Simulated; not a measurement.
Re (hcp (Mg type)): measured values beside static-lattice DFT from the program (plane waves, PAW), each functional on its own relaxed cell.

Basis and source of the measured values:
- V: static lattice; 0 K; as given in K. Lejaeghere, V. Van Speybroeck, G. Van Oost et al., Critical reviews in solid state and materials sciences (2013), arXiv:1204.2733
- B₀: static lattice; 0 K; zero-point energy and finite temperature contributions removed; as given in Vázquez-Parga, Fernández-Martínez, Viñes, J. Chem. Theory Comput. (2023), doi:10.1021/acs.jctc.3c00612
- C11, C12, C13, C33, C44: temperature not stated; as given in Michael J. Mehl, Dimitrios A. Papaconstantopoulos, Physical review. B, Condensed matter (1996), arXiv:mtrl-th/9602003

```json
[
 {"quantity": "V (Å³/atom)", "measured": "14.62", "LDA": "?"},
 {"quantity": "B₀ (GPa)", "measured": "369", "LDA": "?"},
 {"quantity": "C11 (GPa)", "measured": "616", "LDA": "?"},
 {"quantity": "C12 (GPa)", "measured": "273", "LDA": "?"},
 {"quantity": "C13 (GPa)", "measured": "206", "LDA": "?"},
 {"quantity": "C33 (GPa)", "measured": "683", "LDA": "?"},
 {"quantity": "C44 (GPa)", "measured": "161", "LDA": "?"}
]
```

**Question.** Fill in the missing entries.

**Answer.** 
- V (Å³/atom), LDA: 14.33
- B₀ (GPa), LDA: 404
- C11 (GPa), LDA: 664
- C12 (GPa), LDA: 299
- C13 (GPa), LDA: 249
- C33 (GPa), LDA: 724
- C44 (GPa), LDA: 179

Errors where the measurement is reduced to the static lattice: V: LDA -2.0 %; B₀: LDA 9.6 %.

Where the basis is not the static lattice, differences also hold thermal and zero-point effects, which the calculations leave out.

The cell was relaxed under the symmetry of its start. Rows with no word on spin ran without spin polarisation. Spin–orbit coupling is left out wherever it is not named.

Potentials: the later of the program's two PAW sets.

The program is a plane-wave DFT code.
